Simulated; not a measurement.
# BSiN (singlet): correlated methods under varied settings at a displaced geometry (v1)

What do other methods and options give for BSiN (singlet) at this geometry, and how long do they take?

Computed with an electronic-structure code, Gaussian basis. Level: the settings change from run to run.

22 further runs of the same task are left out: 2 for a known fault of the program, 10 that didn't finish, 10 set aside as unsound or not needed.

### Step 1. What is computed

The geometry is a PBE0/def2-TZVP stationary point (not a proven minimum) with its atoms shifted at random (size 0.040 Å).

3 atoms, charge 0, spin multiplicity 1.

Atoms are counted from 1 here; the program's logs count them from 0.

Bond lengths: B1–N2 1.377 Å, N2–Si3 1.622 Å. Angles: B1–N2–Si3 176.7°.

### Step 2. CASSCF(2,3)/6-31G

in.yaml

```yaml
crystal:
  periodic: [false, false, false]
  atoms:
    - {symbol: B, position_ang: [-0.015433, -0.009008, 1.458370]}
    - {symbol: N, position_ang: [-0.016266, -0.025151, 0.080993]}
    - {symbol: Si, position_ang: [0.031698, 0.034159, -1.539363]}
basis:
  gaussian: {orbitals: 6-31G}
correlation: {active_space: {window: {electrons: 2, orbitals: 3}}}
```

On the command line:

```sh
> dft run in.yaml --threads 1 --pin off --events-out ev --progress --plain --max-ram 2393MiB
```

Log:

```text
Functional definition: HF
  name "HF"
  cite "Fock, Z. Phys. 61, 126 (1930) doi:10.1007/BF01340294"
  parent pbe
  exchange = exact_x
  correlation = 0
398 factors; integrals over basis functions are off by at most 1.0e-4 eV
mean field evaluation 1: about -10008.0809 eV, gradient 3.8e1 eV
mean field evaluation 2: about -10008.0847 eV, gradient 3.8e1 eV
mean field evaluation 4: about -10011.7324 eV, gradient 2.6e0 eV
mean field evaluation 8: about -10011.7659 eV, gradient 8.5e-5 eV
mean field evaluation 16: about -10003.6849 eV, gradient 1.6e0 eV
mean field evaluation 32: about -10003.7024 eV, gradient 7.3e-2 eV
mean field -10011.76586790 eV, -367.9256094268 hartree, gradient 1.8e-6 eV, S^2 0.000000; 3 other end points of the search recorded, 0 dependent functions left out
reference -10011.76586790 eV, -367.9256094268 hartree; 13, 13 occupied and 18, 18 virtual orbitals, 398 factors
state -10012.48454487 eV, -367.9520203180 hartree
the orbitals are reached from a further start. From the first start the search ends at -10012.28205326 eV, -367.9445788887 hartree
Total energy: -10012.48454487 eV, -367.9520203180 hartree
```

Run time: 12 s. Hardware: 1 thread of Intel Xeon at 2.50GHz, shared host.

From the report: 9 determinants; active occupations 1.90, 0.05, 0.05.

### Step 3. CCSD on UHF/def2-mTZVP

in.yaml: that of step 2 with these lines changed.

```diff
@@ -7,3 +7,6 @@
 basis:
-  gaussian: {orbitals: 6-31G}
-correlation: {active_space: {window: {electrons: 2, orbitals: 3}}}
+  gaussian: {orbitals: def2-mTZVP}
+magnetization: {spin_polarized: true, initial_magnetization: 0}
+correlation: {method: ccsd, electrons: outside_noble_gas}
+accuracy: high
+scf: {lower_state_search: off}
```

The command is unchanged.

Log, shortened:

```text
Functional definition: HF
  name "HF"
  cite "Fock, Z. Phys. 61, 126 (1930) doi:10.1007/BF01340294"
  parent pbe
[...]
1013 factors; integrals over basis functions are off by at most 3.5e-9 eV
[...]
mean field -10014.64397033 eV, -368.0313777403 hartree, gradient 1.4e-8 eV, S^2 0.000000; 0 other end points of the search recorded, 0 dependent functions left out
7 core orbitals not correlated: weight in the atoms' cores, before any rotation towards them, 1.000 or more for the frozen orbitals, at most 0.000 for the correlated occupied ones
reference -10014.64397033 eV, -368.0313777403 hartree; 6, 6 occupied and 47, 47 virtual orbitals, 1013 factors
second order -8.21637858 eV of doubles, -0.00000000 eV of singles
cycle   1  -8.29079026 eV  change   -7.4e-2 eV  update   1.1e-1
[...]
cycle  24  -8.80507522 eV  change  -2.5e-10 eV  update   1.2e-9
Total energy: -10023.44904556 eV, -368.3549582865 hartree
Checks for a lower state left out: stability, starts, cluster_reference, orbital_swaps, neighbouring_geometries, increment
```

Run time: 20 s. Hardware: 1 thread of Intel Xeon at 2.50GHz, shared host; peak memory 0.26 GiB.

From the report: ⟨S²⟩ of the determinant 0.000 (pure singlet: 0.00); correlation -8.8051 eV; T1 0.022; largest double amplitude 0.07.

### Step 4. NEVPT2(4,5)/def2-SVP

in.yaml

```yaml
crystal:
  periodic: [false, false, false]
  atoms:
    - {symbol: B, position_ang: [-0.015433, -0.009008, 1.458370]}
    - {symbol: N, position_ang: [-0.016266, -0.025151, 0.080993]}
    - {symbol: Si, position_ang: [0.031698, 0.034159, -1.539363]}
basis:
  gaussian: {orbitals: def2-SVP}
correlation: {method: sc_nevpt2, electrons: outside_noble_gas, active_space: {window: {electrons: 4, orbitals: 5}}}
```

Launched as before.

Log, shortened:

```text
Functional definition: HF
  name "HF"
  cite "Fock, Z. Phys. 61, 126 (1930) doi:10.1007/BF01340294"
  parent pbe
[...]
452 factors; integrals over basis functions are off by at most 8.7e-4 eV
[...]
mean field -10009.55585671 eV, -367.8443930134 hartree, gradient 2.4e-6 eV, S^2 0.000000; 3 other end points of the search recorded, 0 dependent functions left out
reference -10009.55585671 eV, -367.8443930134 hartree; 13, 13 occupied and 33, 33 virtual orbitals, 452 factors
state -10011.06976962 eV, -367.9000282867 hartree
state -10011.06976962 eV, -367.9000282867 hartree; corrected -10017.17487285 eV, -368.1243866924 hartree
state -10010.75702681 eV, -367.8885352004 hartree
state -10010.75702681 eV, -367.8885352004 hartree; corrected -10017.34274832 eV, -368.1305560019 hartree
state -10010.75702681 eV, -367.8885352004 hartree; corrected -10017.34274832 eV, -368.1305560019 hartree
the orbitals are reached from a further start. From the first start the search ends at -10011.06976552 eV, -367.9000281359 hartree
WARN: the results are in doubt because another end's mean lies 0.313 eV lower, and its corrected mean 0.168 eV higher
Total energy: -10017.34274832 eV, -368.1305560019 hartree
In doubt: another end's mean lies 0.313 eV lower, and its corrected mean 0.168 eV higher
```

Wall time 37 s (1 thread of Intel Xeon at 2.50GHz, shared host).

From the report: 52 determinants; active occupations 1.97, 1.92, 0.05, 0.04, 0.01. Mind the lines of doubt at the end of the log.

### Step 5. BCCD(T)/aug-cc-pVDZ

in.yaml

```yaml
crystal:
  periodic: [false, false, false]
  atoms:
    - {symbol: B, position_ang: [-0.015433, -0.009008, 1.458370]}
    - {symbol: N, position_ang: [-0.016266, -0.025151, 0.080993]}
    - {symbol: Si, position_ang: [0.031698, 0.034159, -1.539363]}
basis:
  gaussian: {orbitals: aug-cc-pVDZ}
magnetization: {spin_polarized: false}
hamiltonian: {xc: {name: PBE0}, pseudopotentials: {relativity: scalar}}
correlation: {method: bccd_t, electrons: outside_noble_gas}
```

The command is unchanged.

Log, shortened:

```text
Functional definition: PBE0
  name "PBE0"
  cite "Adamo & Barone, J. Chem. Phys. 110, 6158 (1999) doi:10.1063/1.478522"
  cite "Perdew, Burke & Ernzerhof, Phys. Rev. Lett. 77, 3865 (1996) doi:10.1103/PhysRevLett.77.3865"
  parent pbe
[...]
740 factors; integrals over basis functions are off by at most 6.2e-4 eV
[...]
mean field -10051.08651418 eV, -369.3706165248 hartree, gradient 1.9e-6 eV, S^2 0.000000; 0 other end points of the search recorded, 0 dependent functions left out
7 core orbitals not correlated: weight in the atoms' cores, before any rotation towards them, 1.000 or more for the frozen orbitals, at most 0.000 for the correlated occupied ones
reference -10029.38920951 eV, -368.5732552854 hartree; 6, 6 occupied and 60, 60 virtual orbitals, 740 factors
second order -8.79181733 eV of doubles, -0.23892014 eV of singles
cycle   1  -8.71307305 eV  change    3.1e-1 eV  update   1.3e-1
[...]
cycle  12  -9.27127262 eV  change   -1.4e-5 eV  update   1.3e-5
perturbative correction -0.50815439 eV, -0.0186743293 hartree
Total energy: -10039.16863652 eV, -368.9326425991 hartree
Relativity: scalar
```

It took 24 s on 1 thread of Intel Xeon at 2.50GHz, shared host.

From the report: correlation -9.7794 eV; largest double amplitude 0.06.

### Step 6. BCCD(T)/6-31G

in.yaml

```yaml
crystal:
  periodic: [false, false, false]
  atoms:
    - {symbol: B, position_ang: [-0.015433, -0.009008, 1.458370]}
    - {symbol: N, position_ang: [-0.016266, -0.025151, 0.080993]}
    - {symbol: Si, position_ang: [0.031698, 0.034159, -1.539363]}
basis:
  gaussian: {orbitals: 6-31G}
magnetization: {spin_polarized: false}
hamiltonian: {xc: {name: B3LYP}}
correlation: {method: bccd_t, electrons: valence}
output: {forces: true}
```

Same command.

Log, shortened:

```text
Functional definition: B3LYP
  name "B3LYP"
  cite "Stephens, Devlin, Chabalowski & Frisch, J. Phys. Chem. 98, 11623 (1994) doi:10.1021/j100096a001"
  cite "Becke, Phys. Rev. A 38, 3098 (1988) doi:10.1103/PhysRevA.38.3098"
  cite "Lee, Yang & Parr, Phys. Rev. B 37, 785 (1988) doi:10.1103/PhysRevB.37.785"
  cite "Vosko, Wilk & Nusair, Can. J. Phys. 58, 1200 (1980) doi:10.1139/p80-159"
[...]
398 factors; integrals over basis functions are off by at most 1.0e-4 eV
[...]
mean field -10040.17188433 eV, -368.9695112761 hartree, gradient 1.1e-6 eV, S^2 0.000000; 0 other end points of the search recorded, 0 dependent functions left out
7 core orbitals not correlated: weight in the atoms' cores, before any rotation towards them, 1.000 or more for the frozen orbitals, at most 0.000 for the correlated occupied ones
reference -10011.30086234 eV, -367.9085207874 hartree; 6, 6 occupied and 18, 18 virtual orbitals, 398 factors
second order -5.94469771 eV of doubles, -0.31489278 eV of singles
cycle   1  -5.63886403 eV  change    6.1e-1 eV  update   1.4e-1
[...]
cycle  15  -6.20111297 eV  change    8.8e-7 eV  update   8.3e-7
perturbative correction -0.35437409 eV, -0.0130230077 hartree
[...]
Total energy: -10017.85634940 eV, -368.1494304935 hartree
Atom 0 at    -0.015433    -0.009008     1.458370 Å, force    -0.009506     0.001981     1.598605 eV/Å
Atom 1 at    -0.016266    -0.025151     0.080993 Å, force    -0.014690    -0.028667    -0.480423 eV/Å
Atom 2 at     0.031698     0.034159    -1.539363 Å, force     0.024197     0.026686    -1.118181 eV/Å
Dipole moment:     0.016107     0.016124    -0.896952 e Å
```

Run time: 11 s. Hardware: 1 thread of Intel Xeon at 2.50GHz, shared host.

From the report: correlation -6.5555 eV; largest double amplitude 0.10.

### Step 7. CISD/cc-pVDZ

in.yaml

```yaml
crystal:
  periodic: [false, false, false]
  atoms:
    - {symbol: B, position_ang: [-0.015433, -0.009008, 1.458370]}
    - {symbol: N, position_ang: [-0.016266, -0.025151, 0.080993]}
    - {symbol: Si, position_ang: [0.031698, 0.034159, -1.539363]}
basis:
  gaussian: {orbitals: cc-pVDZ}
correlation: {active_space: {ras: {orbitals: [13, 0, 33], electrons: 26, max_holes: 2, max_particles: 2}, fixed_orbitals: true}}
```

Same command.

Log:

```text
Functional definition: HF
  name "HF"
  cite "Fock, Z. Phys. 61, 126 (1930) doi:10.1007/BF01340294"
  parent pbe
  exchange = exact_x
  correlation = 0
454 factors; integrals over basis functions are off by at most 1.0e-3 eV
mean field evaluation 1: about -10009.9950 eV, gradient 3.9e1 eV
mean field evaluation 2: about -10009.9981 eV, gradient 3.9e1 eV
mean field evaluation 4: about -10013.8669 eV, gradient 2.8e0 eV
mean field evaluation 8: about -10013.9065 eV, gradient 4.7e-5 eV
mean field evaluation 16: about -10005.4854 eV, gradient 1.8e0 eV
mean field evaluation 32: about -10005.5235 eV, gradient 2.0e-1 eV
mean field -10013.90653236 eV, -368.0042773945 hartree, gradient 1.2e-6 eV, S^2 0.000000; 3 other end points of the search recorded, 0 dependent functions left out
reference -10013.90653236 eV, -368.0042773945 hartree; 13, 13 occupied and 33, 33 virtual orbitals, 454 factors
state -10021.86917000 eV, -368.2968989307 hartree
Total energy: -10021.86917000 eV, -368.2968989307 hartree
```

It took 52 s on 1 thread of Intel Xeon at 2.50GHz, shared host.

From the report: 140,130 determinants.

### Step 8. BCCD(T) on RHF/cc-pVDZ

in.yaml: that of step 7 with these lines changed.

```diff
@@ -8,2 +8,4 @@
   gaussian: {orbitals: cc-pVDZ}
-correlation: {active_space: {ras: {orbitals: [13, 0, 33], electrons: 26, max_holes: 2, max_particles: 2}, fixed_orbitals: true}}
+magnetization: {spin_polarized: false}
+correlation: {method: bccd_t, electrons: valence}
+scf: {lower_state_search: off}
```

The command is unchanged.

Log, shortened:

```text
Functional definition: HF
  name "HF"
  cite "Fock, Z. Phys. 61, 126 (1930) doi:10.1007/BF01340294"
  parent pbe
[...]
454 factors; integrals over basis functions are off by at most 1.0e-3 eV
[...]
mean field -10013.90653236 eV, -368.0042773945 hartree, gradient 1.2e-6 eV, S^2 0.000000; 0 other end points of the search recorded, 0 dependent functions left out
7 core orbitals not correlated: weight in the atoms' cores, before any rotation towards them, 1.000 or more for the frozen orbitals, at most 0.000 for the correlated occupied ones
reference -10013.90653236 eV, -368.0042773945 hartree; 6, 6 occupied and 33, 33 virtual orbitals, 454 factors
second order -7.99318274 eV of doubles, -0.00000000 eV of singles
cycle   1  -8.14833784 eV  change   -1.6e-1 eV  update   1.2e-1
[...]
cycle  13  -8.64123003 eV  change    8.2e-6 eV  update   6.1e-6
perturbative correction -0.46669216 eV, -0.0171506204 hartree
Total energy: -10023.01445455 eV, -368.3389873614 hartree
Checks for a lower state left out: stability, starts, cluster_reference, orbital_swaps, neighbouring_geometries, increment
```

Wall time 5.5 s (1 thread of Intel Xeon at 2.50GHz, shared host).

From the report: correlation -9.1079 eV; largest double amplitude 0.08.

### Step 9. NEVPT2(2,4)/cc-pVDZ

in.yaml

```yaml
crystal:
  periodic: [false, false, false]
  atoms:
    - {symbol: B, position_ang: [-0.015433, -0.009008, 1.458370]}
    - {symbol: N, position_ang: [-0.016266, -0.025151, 0.080993]}
    - {symbol: Si, position_ang: [0.031698, 0.034159, -1.539363]}
basis:
  gaussian: {orbitals: cc-pVDZ, point_charges: [{charge: 0.50, position_ang: [4.231, -0.086, 0.778]}]}
correlation: {method: sc_nevpt2, electrons: valence, active_space: {window: {electrons: 2, orbitals: 4}}}
accuracy: high
```

Same command.

Log, shortened:

```text
Functional definition: HF
  name "HF"
  cite "Fock, Z. Phys. 61, 126 (1930) doi:10.1007/BF01340294"
  parent pbe
[...]
927 factors; integrals over basis functions are off by at most 3.2e-9 eV
[...]
mean field -10013.95927453 eV, -368.0062156336 hartree, gradient 6.6e-8 eV, S^2 0.000000; 0 other end points of the search recorded, 0 dependent functions left out; unrestricted orbitals would lower it
reference -10013.95927453 eV, -368.0062156336 hartree; 13, 13 occupied and 33, 33 virtual orbitals, 927 factors
state -10014.98743962 eV, -368.0440000036 hartree
state -10014.98743962 eV, -368.0440000036 hartree; corrected -10022.16284025 eV, -368.3076911131 hartree
state -10014.57628429 eV, -368.0288903240 hartree
state -10014.57628429 eV, -368.0288903240 hartree; corrected -10021.89166150 eV, -368.2977254779 hartree
state -10014.98743962 eV, -368.0440000036 hartree; corrected -10022.16284025 eV, -368.3076911131 hartree
the orbitals are reached from a further start. From the first start the search ends at -10014.57628399 eV, -368.0288903129 hartree
Total energy: -10022.16284025 eV, -368.3076911131 hartree
```

Run time: 30 s. Hardware: 1 thread of Intel Xeon at 2.50GHz, shared host.

From the report: 16 determinants; active occupations 1.89, 0.05, 0.05, 0.01.

### Step 10. CCSD/aug-cc-pVDZ

in.yaml

```yaml
crystal:
  periodic: [false, false, false]
  atoms:
    - {symbol: B, position_ang: [-0.015433, -0.009008, 1.458370]}
    - {symbol: N, position_ang: [-0.016266, -0.025151, 0.080993]}
    - {symbol: Si, position_ang: [0.031698, 0.034159, -1.539363]}
basis:
  gaussian: {orbitals: aug-cc-pVDZ}
magnetization: {spin_polarized: false}
hamiltonian: {xc: {name: r2SCAN}}
correlation: {method: ccsd, electrons: outside_noble_gas}
output: {forces: true}
```

Launched as before.

Log, shortened:

```text
Functional definition: r2SCAN
  name "r2SCAN"
  cite "Furness, Kaplan, Ning, Perdew & Sun, J. Phys. Chem. Lett. 11, 8208 (2020) doi:10.1021/acs.jpclett.0c02405"
  cite "Furness, Kaplan, Ning, Perdew & Sun, J. Phys. Chem. Lett. 11, 9248 (2020) doi:10.1021/acs.jpclett.0c03077"
  parent r2scan
[...]
740 factors; integrals over basis functions are off by at most 6.2e-4 eV
[...]
mean field -10039.35180188 eV, -368.9393738019 hartree, gradient 1.8e-6 eV, S^2 0.000000; 4 other end points of the search recorded, 0 dependent functions left out; unrestricted orbitals would lower it
7 core orbitals not correlated: weight in the atoms' cores, before any rotation towards them, 1.000 or more for the frozen orbitals, at most 0.000 for the correlated occupied ones
reference -10013.58840835 eV, -367.9925865530 hartree; 6, 6 occupied and 60, 60 virtual orbitals, 740 factors
second order -8.87373791 eV of doubles, -0.30898216 eV of singles
cycle   1  -8.76171871 eV  change    4.1e-1 eV  update   1.3e-1
[...]
cycle  14  -9.35836767 eV  change   -6.3e-6 eV  update   1.9e-6
[...]
Total energy: -10022.94677603 eV, -368.3365002217 hartree
Atom 0 at    -0.015433    -0.009008     1.458370 Å, force    -0.003143     0.000689     0.531712 eV/Å
Atom 1 at    -0.016266    -0.025151     0.080993 Å, force     0.027155     0.030073    -1.243446 eV/Å
Atom 2 at     0.031698     0.034159    -1.539363 Å, force    -0.024012    -0.030762     0.711735 eV/Å
Dipole moment:     0.019424     0.018500    -1.169494 e Å
```

Wall time 61 s (1 thread of Intel Xeon at 2.50GHz, shared host).

From the report: correlation -9.3584 eV; T1 0.017; largest double amplitude 0.06. The orbitals are Kohn-Sham ones, so correlation energy and T1 don't compare with those on Hartree-Fock orbitals.

### Step 11. The runs in one table

Where basis and cores are those of an earlier RCCSDT(Q)/cc-pVDZ run (-10023.0792 eV), and the state is the same kind, the miss against it is given. † marks a result that the program doubts.

```csv
level,correlated,functions,energy (eV),from RCCSDT(Q) (meV),time
"CASSCF(2,3)/6-31G",,31,-10012.4845,,12 s
CCSD on UHF/def2-mTZVP,outside noble gas,60,-10023.4490,,20 s
"NEVPT2(4,5)/def2-SVP †",outside noble gas,46,-10017.3427,,37 s
"BCCD(T)/aug-cc-pVDZ (on PBE0 orbitals, relativity set)",outside noble gas,73,-10039.1686,,24 s
BCCD(T)/6-31G (on B3LYP orbitals),valence,31,-10017.8563,,11 s
CISD/cc-pVDZ,all,46,-10021.8692,,52 s
BCCD(T) on RHF/cc-pVDZ,valence,46,-10023.0145,64.7,5.5 s
"NEVPT2(2,4)/cc-pVDZ (beside a point charge)",valence,46,-10022.1628,,30 s
CCSD/aug-cc-pVDZ (on r2SCAN orbitals),outside noble gas,73,-10022.9468,,61 s
```

### Step 12. Results

| quantity | value |
| --- | --- |
| runs | 9 |
| quickest | BCCD(T) on RHF/cc-pVDZ, 5.5 s |
| slowest | CCSD/aug-cc-pVDZ (on r2SCAN orbitals), 61 s |

**Reading.** Total energies in different bases, with other cores or another treatment of relativity can't be set against each other. CCSD/aug-cc-pVDZ (on r2SCAN orbitals) took 11 times as long as BCCD(T) on RHF/cc-pVDZ; the jobs differ in more than the method.
